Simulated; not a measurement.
In r²SCAN+D4 (plane waves, PAW), Ba in the bcc (W type) structure (Im-3m) relaxes to a = 5.051 Å.

Electronic character: metallic (no gap).

Measured, for comparison: a (Å) 4.995 [static lattice; 0 K; as given in Gábor I. Csonka, John P. Perdew, Adrienn Ruzsinszky et al., Physical Review B (2009), arXiv:0903.4037] against 5.051. The calculation is for a static lattice.

The cell was relaxed with r²SCAN+D4 under the symmetry of its start. The pairwise dispersion correction was not fitted to metals. Spin–orbit coupling is left out wherever it is not named.

Potentials: the later of the program's two PAW sets.
